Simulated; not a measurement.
# C₄H₄N₂: a spread of methods and bases, part 2 of 2

Gaussian basis; the settings change from run to run. Earlier steps stand in the parts before.

## (7) rPW86-PBE/def2-mTZVPP

Options: multiplicity 3, atoms shaken by 0.15 Å, D3(BJ) with three-body dispersion.

Contents of in.yaml:

```yaml
crystal:
  periodic: [false, false, false]
  atoms:
    - {symbol: C, position_ang: [-1.184162, -0.945064, 1.088215]}
    - {symbol: C, position_ang: [-0.177932, -0.264271, 0.249450]}
    - {symbol: C, position_ang: [0.926946, -0.206019, -0.652505]}
    - {symbol: N, position_ang: [1.657166, 0.286460, -1.441734]}
    - {symbol: C, position_ang: [0.832787, 1.523116, -0.892172]}
    - {symbol: N, position_ang: [-0.114834, 0.876253, -0.262564]}
    - {symbol: H, position_ang: [-0.521790, -1.764310, 0.898383]}
    - {symbol: H, position_ang: [-2.051966, -0.818078, 0.608867]}
    - {symbol: H, position_ang: [-1.162624, -0.810593, 2.253350]}
    - {symbol: H, position_ang: [1.184815, 2.288303, -1.648239]}
basis:
  gaussian: {orbitals: def2-mTZVPP}
magnetization: {spin_polarized: true, initial_magnetization: 2}
hamiltonian: {xc: {name: rPW86-PBE}, dispersion: d3bjatm}
```

Launch:

```bash
> dft run in.yaml --threads 4 --pin off --events-out ev --progress --plain --max-ram 10444MiB
```

The program printed:

```text
Functional definition: rPW86-PBE
  name "rPW86-PBE"
  cite "Murray, Lee & Langreth, J. Chem. Theory Comput. 5, 2754 (2009) doi:10.1021/ct900365q"
  cite "Perdew, Burke & Ernzerhof, Phys. Rev. Lett. 77, 3865 (1996) doi:10.1103/PhysRevLett.77.3865"
  parent pbe
  exchange = rpw86_x
  correlation = pbe_c
1276 factors; their error is unknown
mean field evaluation 1: about -7184.0148 eV, gradient 5.8e1 eV
mean field evaluation 2: about -7148.6819 eV, gradient 1.0e2 eV
mean field evaluation 4: about -7196.9634 eV, gradient 1.8e1 eV
mean field evaluation 8: about -7198.5762 eV, gradient 8.5e-1 eV
mean field evaluation 16: about -7198.5465 eV, gradient 8.2e-3 eV
mean field evaluation 32: about -7198.5465 eV, gradient 6.1e-6 eV
mean field evaluation 64: about -7198.5257 eV, gradient 1.1e0 eV
mean field -7198.54654873 eV, -264.5417063158 hartree, gradient 6.1e-6 eV, S^2 2.008672; 8 other end points of the search recorded, 0 dependent functions left out
reference -7198.54664918 eV, -264.5417100071 hartree; 22, 20 occupied and 122, 124 virtual orbitals, 1276 factors
Total energy: -7198.74052218 eV, -264.5488347084 hartree
```

It took 7 s on 4 threads of AMD EPYC 7B13, shared host.

⟨S²⟩ 2.009.

## (8) RPBE/cc-pVTZ

Options: the search for lower states set to full.

Contents of in.yaml:

```yaml
crystal:
  periodic: [false, false, false]
  atoms:
    - {symbol: C, position_ang: [-0.988102, -0.962342, 1.006535]}
    - {symbol: C, position_ang: [-0.054812, -0.251422, 0.119944]}
    - {symbol: C, position_ang: [1.041899, -0.447195, -0.610359]}
    - {symbol: N, position_ang: [1.770776, 0.287081, -1.356996]}
    - {symbol: C, position_ang: [0.959036, 1.348134, -1.092682]}
    - {symbol: N, position_ang: [-0.077159, 1.079637, -0.265700]}
    - {symbol: H, position_ang: [-0.693868, -2.006018, 1.110017]}
    - {symbol: H, position_ang: [-2.002598, -0.924856, 0.604413]}
    - {symbol: H, position_ang: [-0.999739, -0.503950, 1.997512]}
    - {symbol: H, position_ang: [1.127668, 2.329730, -1.509683]}
basis:
  gaussian: {orbitals: cc-pVTZ}
hamiltonian: {xc: {name: RPBE}}
scf: {lower_state_search: full}
```

Same command.

The program printed:

```text
Functional definition: RPBE
  name "RPBE"
  cite "Hammer, Hansen & Nørskov, Phys. Rev. B 59, 7413 (1999) doi:10.1103/PhysRevB.59.7413"
  cite "Perdew, Burke & Ernzerhof, Phys. Rev. Lett. 77, 3865 (1996) doi:10.1103/PhysRevLett.77.3865"
  parameter kappa = 0.804
  parameter beta = 0.06672455060314922
  exchange = rpbe_x(kappa = kappa, mu = beta*pi^2/3)
  correlation = pbe_c(beta = beta)
1246 factors; their error is unknown
mean field evaluation 1: about -7180.4628 eV, gradient 7.1e1 eV
mean field evaluation 2: about -7137.8412 eV, gradient 1.4e2 eV
mean field evaluation 4: about -7191.3888 eV, gradient 1.5e1 eV
mean field evaluation 8: about -7191.9108 eV, gradient 2.2e-1 eV
mean field evaluation 16: about -7191.8754 eV, gradient 9.5e-3 eV
mean field evaluation 32: about -7180.7758 eV, gradient 1.8e1 eV
mean field -7191.87536807 eV, -264.2965449482 hartree, gradient 8.2e-5 eV, S^2 0.000000; 0 other end points of the search recorded, 0 dependent functions left out
reference -7191.87540348 eV, -264.2965462498 hartree; 21, 21 occupied and 215, 215 virtual orbitals, 1246 factors
Total energy: -7191.87540348 eV, -264.2965462498 hartree
```

Wall time 1.9 s (4 threads of AMD EPYC 7B13, shared host).

## (9) CAM-B3LYP/cc-pVDZ

This run has charge +1, multiplicity 2, atoms shaken by 0.03 Å, density fitting with def2-universal-jkfit, the search for lower states set to off.

Contents of in.yaml:

```yaml
crystal:
  periodic: [false, false, false]
  atoms:
    - {symbol: C, position_ang: [-0.973876, -0.998889, 0.982307]}
    - {symbol: C, position_ang: [-0.048460, -0.293722, 0.140527]}
    - {symbol: C, position_ang: [1.069023, -0.456207, -0.613535]}
    - {symbol: N, position_ang: [1.822298, 0.240635, -1.354351]}
    - {symbol: C, position_ang: [0.949709, 1.324510, -1.052599]}
    - {symbol: N, position_ang: [-0.092460, 1.076647, -0.264561]}
    - {symbol: H, position_ang: [-0.716576, -2.052620, 1.084426]}
    - {symbol: H, position_ang: [-1.978932, -0.924017, 0.651049]}
    - {symbol: H, position_ang: [-1.033907, -0.567216, 1.991921]}
    - {symbol: H, position_ang: [1.133179, 2.319421, -1.522283]}
basis:
  gaussian: {orbitals: cc-pVDZ, fitting: {mean_field: def2-universal-jkfit}}
total_charge: 1
magnetization: {spin_polarized: true, initial_magnetization: 1}
hamiltonian: {xc: {name: CAM-B3LYP}}
scf: {lower_state_search: off}
output: {forces: true}
```

The command is unchanged.

The program printed, cut to the lines that bear on the results:

```text
Functional definition: CAM-B3LYP
  name "CAM-B3LYP"
  cite "Yanai, Tew & Handy, Chem. Phys. Lett. 393, 51 (2004) doi:10.1016/j.cplett.2004.06.011"
  cite "Iikura, Tsuneda, Yanai & Hirao, J. Chem. Phys. 115, 3540 (2001) doi:10.1063/1.1383587"
  cite "Becke, Phys. Rev. A 38, 3098 (1988) doi:10.1103/PhysRevA.38.3098"
  cite "Lee, Yang & Parr, Phys. Rev. B 37, 785 (1988) doi:10.1103/PhysRevB.37.785"
  cite "Vosko, Wilk & Nusair, Can. J. Phys. 58, 1200 (1980) doi:10.1139/p80-159"
[...]
  # Exact exchange under (alpha + beta erf(omega r))/r, Becke's under what is left of 1/r.
[...]
526 factors; integrals over basis functions are off by at most 2.4e-1 eV
526 factors; integrals over basis functions are off by at most 3.8e-7 eV
[...]
mean field -7176.01152129 eV, -263.7135593320 hartree, gradient 5.7e-6 eV, S^2 0.770716; 0 other end points of the search recorded, 0 dependent functions left out
[...]
Atom 1 at    -0.048460    -0.293722     0.140527 Å, force    -1.496055     2.501579     0.133239 eV/Å
Atom 2 at     1.069023    -0.456207    -0.613535 Å, force     3.125393     0.410213    -2.332409 eV/Å
Atom 3 at     1.822298     0.240635    -1.354351 Å, force    -1.173389    -1.680794     1.479892 eV/Å
Atom 4 at     0.949709     1.324510    -1.052599 Å, force     0.485073     1.507658    -1.136457 eV/Å
Atom 5 at    -0.092460     1.076647    -0.264561 Å, force    -0.777647    -1.633714     1.260324 eV/Å
Atom 6 at    -0.716576    -2.052620     1.084426 Å, force     0.129597    -0.243667    -0.026810 eV/Å
Atom 7 at    -1.978932    -0.924017     0.651049 Å, force    -1.414065     0.264492    -0.895945 eV/Å
Atom 8 at    -1.033907    -0.567216     1.991921 Å, force     0.332964     0.292205     0.156209 eV/Å
Atom 9 at     1.133179     2.319421    -1.522283 Å, force    -0.099037    -0.614584     0.359021 eV/Å
Dipole moment:    -0.114539    -0.280164     0.175852 e Å
Checks for a lower state left out: stability, starts, cluster_reference, orbital_swaps, neighbouring_geometries, increment
```

Run time: 1.4 s. Hardware: 4 threads of AMD EPYC 7B13, shared host.

Largest force 3.921 eV/Å, ⟨S²⟩ 0.771.

## (10) LC-wPBE/6-31G

Options: multiplicity 3, restricted open-shell orbitals.

Contents of in.yaml:

```yaml
crystal:
  periodic: [false, false, false]
  atoms:
    - {symbol: C, position_ang: [-0.988102, -0.962342, 1.006535]}
    - {symbol: C, position_ang: [-0.054812, -0.251422, 0.119944]}
    - {symbol: C, position_ang: [1.041899, -0.447195, -0.610359]}
    - {symbol: N, position_ang: [1.770776, 0.287081, -1.356996]}
    - {symbol: C, position_ang: [0.959036, 1.348134, -1.092682]}
    - {symbol: N, position_ang: [-0.077159, 1.079637, -0.265700]}
    - {symbol: H, position_ang: [-0.693868, -2.006018, 1.110017]}
    - {symbol: H, position_ang: [-2.002598, -0.924856, 0.604413]}
    - {symbol: H, position_ang: [-0.999739, -0.503950, 1.997512]}
    - {symbol: H, position_ang: [1.127668, 2.329730, -1.509683]}
basis:
  gaussian: {orbitals: 6-31G}
magnetization: {spin_polarized: false, initial_magnetization: 2}
hamiltonian: {xc: {name: LC-wPBE}}
output: {forces: true}
```

Launched as before.

The program printed, cut to the lines that bear on the results:

```text
Functional definition: LC-wPBE
  name "LC-wPBE"
  cite "Vydrov & Scuseria, J. Chem. Phys. 125, 234109 (2006) doi:10.1063/1.2409292"
  cite "Heyd & Scuseria, J. Chem. Phys. 120, 7274 (2004) doi:10.1063/1.1668634"
  cite "Ernzerhof & Perdew, J. Chem. Phys. 109, 3313 (1998) doi:10.1063/1.476928"
  cite "Perdew, Burke & Ernzerhof, Phys. Rev. Lett. 77, 3865 (1996) doi:10.1103/PhysRevLett.77.3865"
  parent pbe
[...]
900 factors; integrals over basis functions are off by at most 2.2e-4 eV
334 factors; integrals over basis functions are off by at most 1.3e-5 eV
[...]
mean field -7178.94049722 eV, -263.8211972121 hartree, gradient 4.7e-5 eV, S^2 2.000000; 4 other end points of the search recorded, 0 dependent functions left out
[...]
reference -7178.94049722 eV, -263.8211972122 hartree; 22, 20 occupied and 40, 42 virtual orbitals, 900 factors
Total energy: -7178.94049722 eV, -263.8211972122 hartree
Atom 0 at    -0.988102    -0.962342     1.006535 Å, force     0.247392    -0.142407    -0.135644 eV/Å
Atom 1 at    -0.054812    -0.251422     0.119944 Å, force    -1.875984     5.347736    -0.262080 eV/Å
Atom 2 at     1.041899    -0.447195    -0.610359 Å, force     5.696743   -11.359914    -0.673144 eV/Å
Atom 3 at     1.770776     0.287081    -1.356996 Å, force    -0.207316     1.704641    -0.364705 eV/Å
Atom 4 at     0.959036     1.348134    -1.092682 Å, force     0.630592     2.691828    -1.265133 eV/Å
Atom 5 at    -0.077159     1.079637    -0.265700 Å, force    -4.273832     1.605603     2.590810 eV/Å
Atom 6 at    -0.693868    -2.006018     1.110017 Å, force     0.010368    -0.036335     0.003651 eV/Å
Atom 7 at    -2.002598    -0.924856     0.604413 Å, force    -0.001186     0.072547    -0.005512 eV/Å
Atom 8 at    -0.999739    -0.503950     1.997512 Å, force    -0.015125     0.066612    -0.024602 eV/Å
Atom 9 at     1.127668     2.329730    -1.509683 Å, force    -0.211652     0.049689     0.136358 eV/Å
Dipole moment:    -0.354052    -0.166590     0.305358 e Å
```

Run time: 2.1 s. Hardware: 4 threads of AMD EPYC 7B13, shared host.

Largest force 12.726 eV/Å, dipole 2.38 D.

## (11) All runs side by side

```tsv
level	charge	multiplicity	geometry	functions	energy (eV)	time
HSE06/STO-3G	0	1	relaxed	34	-7089.283	1.1 s
CAM-B3LYP/aug-pcseg-2	0	1	relaxed	368	-7187.556	11 s
r2SCAN/def2-TZVP	0	1	scaled	210	-7184.256	2.6 s
PBE0-DH/aug-pcseg-2	1	2	relaxed	368	-7173.445	3.8 min
LC-wPBE/aug-pcseg-2	0	1	relaxed	368	-7186.145	31 s
rPW86-PBE/def2-mTZVPP	0	3	shaken	144	-7198.741	7 s
RPBE/cc-pVTZ	0	1	relaxed	236	-7191.875	1.9 s
CAM-B3LYP/cc-pVDZ	1	2	shaken	104	-7176.012	1.4 s
LC-wPBE/6-31G	0	3	relaxed	62	-7178.940	2.1 s
```

## (12) Outcome

What follows sums up all 2 parts.

```
                                         quantity                         value
                                             runs                             9
                                         quickest           HSE06/STO-3G, 1.1 s
                                          slowest  PBE0-DH/aug-pcseg-2, 3.8 min
spread of total energies, same state and geometry                      102.6 eV
                  dipole, same state and geometry                2.03 to 2.28 D
```

What this shows: PBE0-DH/aug-pcseg-2 took 196 times as long as HSE06/STO-3G. The jobs differ in tasks and options as well as level. Total energies at one charge and spin differ by 103 eV between levels, so only differences within one level mean anything. At the PBE0-D4/def2-TZVP geometry and in the same state, runs without warnings or point charges leave forces up to 4.97 eV/Å (HSE06/STO-3G).
